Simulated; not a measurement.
With the unnamed program at the PBE level (PAW), Zn in the hcp (Mg type) structure (P6_3/mmc) relaxes to a = 2.688 Å, c = 4.787 Å. Zn has 12 nearest neighbours from 2.69 Å (anticuboctahedral).

Electronic character: metallic (no gap).

Measured, for comparison: V (Å³/atom) 14.86 [static lattice; 0 K; as given in K. Lejaeghere, V. Van Speybroeck, G. Van Oost et al., Critical reviews in solid state and materials sciences (2013), arXiv:1204.2733] against 14.98. The calculation is for a static lattice.

The PBE relaxation kept the symmetry of its start. Axis ratios of metals converge slowly with the k-mesh, so a and c are less sure than the volume.

Potentials: the earlier of the program's two PAW sets.
